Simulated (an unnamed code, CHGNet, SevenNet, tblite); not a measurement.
# Ladder of methods for the LA phonon frequency at X of zinc-blende CuI

Reference value: 124 cm⁻¹ (measured, 9 K, not corrected to a static lattice; as tabulated in arXiv:2305.18931).

Q: What do GFN1-xTB, GFN2-xTB, CHGNet 0.3.0, SevenNet-l3i5, LDA, PBE, r²SCAN give, and how far is each from the reference?

A: 
```tsv
level (code)	value (cm⁻¹)	cell (Å³/atom)	difference (%)
GFN1-xTB (tblite)	142	29.75	+14.5
GFN2-xTB (tblite)	130	27.68	+4.8
CHGNet 0.3.0 (CHGNet)	123	27.74	-0.8
SevenNet-l3i5 (SevenNet)	117	27.76	-5.6
LDA (unnamed code)	142	25.18	+14.5
PBE (unnamed code)	119	28.08	-4.0
r²SCAN (unnamed code)	123	27.31	-0.8
```

Nearest: CHGNet 0.3.0 (-0.8 %) and r²SCAN (-0.8 %), then PBE (-4.0 %) and GFN2-xTB (+4.8 %), which are too close to each other to rank. Farthest off: GFN1-xTB (+14.5 %), LDA (+14.5 %). Within 10 %: GFN2-xTB, CHGNet 0.3.0, SevenNet-l3i5, PBE, r²SCAN.

The reference has no zero-point or thermal correction, while the calculations are for a static lattice, so the differences are not the levels' errors alone.  GFN1-xTB, GFN2-xTB: the method was fitted mainly to molecules. GFN1-xTB, GFN2-xTB: the run uses a supercell at the zone centre in place of a k mesh. Each level is taken at its own relaxed cell, except GFN2-xTB, whose cell was held at the unrelaxed starting volume in the table, so its value isn't that of its own equilibrium. Cutoffs and k meshes differ between the levels. The unnamed code's density-functional and Hartree–Fock values are scalar-relativistic unless marked +SOC, with PAW data made under PBE.

Machine-learned potentials (CHGNet 0.3.0, SevenNet-l3i5) are trained on DFT data, which may include these solids.

Differences are worked out from the printed values.

The unnamed code is an electronic-structure program.
